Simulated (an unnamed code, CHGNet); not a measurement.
# How well does each level of theory give the formation enthalpy of anti-La2O3-type Mg3Sb2?

Reference value: -0.49 eV/atom (measured, 298 K, no zero-point or thermal correction, sources range from -0.622 to -0.490; as tabulated in Zhang et al. (2018), doi:10.1038/s41524-018-0065-z).

| level (code) | value (eV/atom) | difference (eV/atom) |
|---|---|---|
| CHGNet 0.3.0 (CHGNet) | -0.397 | +0.093 |
| LDA (unnamed code) | -0.406 | +0.084 |
| PBE (unnamed code) | -0.379 | +0.111 |
| PBE-D4 (unnamed code) | -0.418 | +0.072 |
| rVV10 (unnamed code) | -0.347 | +0.143 |
| r²SCAN (unnamed code) | -0.496 | -0.006 |
| PBE0 (unnamed code) | -0.495 | -0.005 |

With a margin of 0.132 eV/atom (twice that across the reference) picked here for doubts on the reference and the settings, and for temperature and zero-point motion, these levels can't be ranked.

The reference has no zero-point or thermal correction, while the calculations are for a static lattice, so the differences are not the levels' errors alone.  Density-functional levels without +SOC have no spin–orbit coupling, which shifts binding energies of heavy elements. CHGNet 0.3.0: the energies of CHGNet 0.3.0 hold corrections fitted to measured formation enthalpies. Each level is taken at its own relaxed cell. The PBE-D4 run warned that an interatomic distance lies near a switch of the dispersion term, which can move the relaxed cell. The unnamed code's density-functional and Hartree–Fock values are scalar-relativistic unless marked +SOC, with PAW data made under PBE.

Machine-learned potentials (CHGNet 0.3.0) are trained on DFT data, which may include these solids.

Differences are worked out from the printed values.

The unnamed code is a program for electronic structure.
